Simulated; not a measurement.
According to r²SCAN in a plane-wave PAW code, Se in the trigonal Se type structure (P3_121) relaxes to a = 4.507 Å, c = 4.989 Å. Se has 2 nearest neighbours from 2.37 Å (bent).

It is gapped at this level: 1.33 eV (indirect). The valence maximum lies at L and the conduction minimum at H (2 equivalent valleys).

Measured, for comparison: gap (eV) 1.95 [optical gap; temperature not stated; as given in Hadeel Moustafa, Jiban Kangsabanik, Fabian Bertoldo et al., Physical Review Materials (2024), arXiv:2306.05092] against 1.33 (no spin–orbit coupling). The calculation is for a static lattice.

The r²SCAN relaxation kept the symmetry of its start. A crystal of weakly bound chains computed without a dispersion correction: the cell and the soft elastic constants depend strongly on that. Spin–orbit coupling is left out wherever it is not named.

Potentials: the earlier of the program's two PAW sets. The files were generated under PBE; for other functionals the program regenerates the frozen cores, and for LDA and PBEsol the local potential too.
